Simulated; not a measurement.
# fcc Cu, work function of the (100) face

Reference value: 4.73 ± 0.1 eV (measured, temperature not stated, sources range from 4.59 to 4.73; as tabulated in Patra et al. (2017), arXiv:1702.08515).

**Question.** What do LDA, PBE, PBEsol give, and how far is each from the reference?

**Answer.** 
| level (code) | value (eV) | difference (eV) |
|---|---|---|
| LDA | 4.93 | +0.20 |
| PBE | 4.54 | -0.19 |
| PBEsol | 4.68 | -0.050 |

With a margin of 0.14 eV (twice that across the reference) picked here for doubts on the reference and the settings, and for temperature and zero-point motion, these levels can't be ranked. Within 0.3 eV: LDA, PBE, PBEsol.

Computed faces are unreconstructed. Each level is taken at its own relaxed cell. The program's density-functional and Hartree–Fock values are scalar-relativistic unless marked +SOC, with PAW data made under PBE.

Differences are worked out from the printed values.

The program is a code for electronic structure.
